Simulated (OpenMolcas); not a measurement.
**C2H3N (acetonitrile) at revPBE/def2-TZVP**

Wanted: energy and gradient of C2H3N (acetonitrile). 

The results are computed with OpenMolcas 26.06.

### Step 1. The system as given

C2H3N has 6 atoms, charge 0, and is taken as a singlet. SMILES: `CC#N`. The shape is that of a PBE0-D4/def2-TZVP optimisation.

Bond lengths: C1–C2 1.449 Å, C2–N3 1.149 Å, C1–H4 1.091 Å, C1–H5 1.091 Å, C1–H6 1.091 Å. Angles: C1–C2–N3 180.0°, C2–C1–H4 110.1°, C2–C1–H5 110.1°, C2–C1–H6 110.1°, H4–C1–H5 108.8°, H4–C1–H6 108.8°, H5–C1–H6 108.8°.

### Step 2. Energy and forces at revPBE/def2-TZVP

Contents of calc.inp:

```
&GATEWAY
 BasLib=$CurrDir
 Coord
 6
 bohr
 C     -0.53089966     0.63362517    -0.40491162
 C      1.04864682    -1.25139554     0.79988327
 N      2.30094943    -2.74607442     1.75496975
 H      0.21943500     1.10125680    -2.26735010
 H     -2.45101258    -0.08494319    -0.62213563
 H     -0.58711901     2.34751228     0.73954432
 Basis=def2-TZVP
 Group=NoSym

&SEWARD
 GridInput
 Grid=UltraFine
 End of Grid

&SCF
 KSDFT=revPBE
 Thresholds=1e-10 1e-07 1e-07 1e-05
 PrOrbitals=1 1

&ALASKA
```

The basis set def2-TZVP is read from a file made from the Basis Set Exchange's data (not shown).

The run is started by

```bash
$ export MOLCAS_MEM=1860
$ pymolcas calc.inp > calc.log
```

What values should one expect? Wanted: total energy; dipole moment; HOMO energy; LUMO energy; HOMO–LUMO gap; largest force on an atom.

**Answer.** As computed:

At revPBE/def2-TZVP:

| quantity | value |
| --- | --- |
| total energy | -132.76982 Eh |
| dipole moment | 3.90 D |
| HOMO energy | -8.04 eV |
| LUMO energy | -0.11 eV |
| HOMO–LUMO gap | 7.93 eV |
| largest force on an atom | 1.934 eV/Å |

What this shows: The largest force is 1.93 eV/Å: the shape isn't a stationary point for this species at this level. Experiment gives 3.92 D for the dipole moment (NIST CCCBDB), so the computed value is 0.02 D (0.4 %) too low.

**Sources of the measured values.**

From NIST CCCBDB, for the gas: dipole moment 3.92 D.

The OpenMolcas run behind this (6 atoms in its input) needed 47 s of wall time on one thread of Arm Neoverse V1. The host was shared, so the time is rough.
